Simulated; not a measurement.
System: zinc-blende HgSe. Method: r²SCAN+SOC (plane waves, PAW).

Settings: plane-wave cutoff 560 eV, 10×10×10 k mesh, Fermi–Dirac smearing 0.01 eV, PAW data made under PBE.

Computed points:

```csv
V (Å³/atom),E − E_lowest (meV/atom),P (GPa)
27.477,19.13,3.72
28.061,8.15,2.33
28.646,1.96,1.09
29.231,0.00,0.00
29.815,1.81,-0.97
30.400,6.95,-1.83
30.984,15.06,-2.60
```

Task: Estimate the bulk modulus from the pressures at 28.646 and 29.815 Å³/atom, and compare it with a fit to all energies.

Result: B = −V dP/dV. Between V = 28.646 and 29.815 Å³/atom, dP/dV = (-0.97 − (1.09))/(29.815 − 28.646) = -1.76 GPa per Å³/atom; at the midpoint 29.230 Å³/atom this gives B ≈ 51.5 GPa. The third-order Birch–Murnaghan fit gives V0 = 29.231 Å³/atom, B0 = 51.5 GPa, B′ = 5.0, which lies within 1 % of that estimate.

Measured, for comparison: bulk modulus 50 GPa (temperature not stated, no zero-point or thermal correction, sources range from 48.5 to 51.6; as tabulated in Toher et al. (2017), arXiv:1611.05714); equilibrium volume per atom 28.16 Å³/atom (293 K, no zero-point or thermal correction; as tabulated in Cardona et al. (2009), arXiv:0908.2634). Computed less measured: bulk modulus +3.0 % (inside the range of the sources held), equilibrium volume per atom +3.8 %. A static lattice is as a rule a little smaller and stiffer than an uncorrected measurement, which can account for part of this in the bulk modulus.

The program is a first-principles code.
